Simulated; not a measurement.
## Spinel ZnGa2O4

The numbers are results of LDA (PAW), not measurements.

Run with plane-wave cutoff 520 eV, 8×8×8 k mesh, Fermi–Dirac smearing 0.01 eV, scalar-relativistic PAW data made under PBE.

Cell: relaxed at this level.

* **equilibrium volume per atom**: 10.02 Å³/atom
* **bulk modulus**: 205 GPa
* **lattice constant a**: 8.247 Å
* **band gap**: 2.76 eV (indirect)
* **smallest direct gap on the k points sampled**: 2.97 eV
* **pressure derivative B′ of the bulk modulus**: 4.5

Measured, for comparison: equilibrium volume per atom 10.34 Å³/atom, lattice constant a 8.336 Å (temperature not stated, no zero-point or thermal correction; as tabulated in Errandonea et al. (2009), arXiv:1005.0264). Computed (rounded) less measured: equilibrium volume per atom -3.1 %, lattice constant a -1.1 %. A static lattice is as a rule a little smaller and stiffer than an uncorrected measurement, which can account for part of this.

Note: the bulk modulus comes from volumes at which shape and atoms were relaxed.

Spin–orbit coupling is not included.
